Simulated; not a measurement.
According to PBE in a plane-wave PAW code, RuO₂ in the rutile structure (P4_2/mnm) relaxes to a = 4.523 Å, c = 3.120 Å. Ru has 6 nearest neighbours from 1.96 Å (octahedral); O has 3 nearest neighbours from 1.96 Å (trigonal planar). Its formation energy from the elements is -1.00 eV/atom, with no fitted shifts.

Electronic character: metallic (no gap).

Measured, for comparison: a (Å) 4.497 [room temperature; as given in Zenji Hiroi, Progress in Solid State Chemistry (2015), arXiv:1503.02262] against 4.523; c (Å) 3.105 [room temperature; as given in Zenji Hiroi, Progress in Solid State Chemistry (2015), arXiv:1503.02262] against 3.120; ΔH_f (eV/atom) -1.05 [room temperature; 298 K; as given in arXiv:1811.08952] against -1.00. The calculation is for a static lattice.

Symmetry was held in the PBE relaxation. The run is not spin-polarised. The references are the lowest solids computed at this level, not always the standard phases (solids in place of the gases). Spin–orbit coupling is left out wherever it is not named.

Potentials: the earlier of the program's two PAW sets.
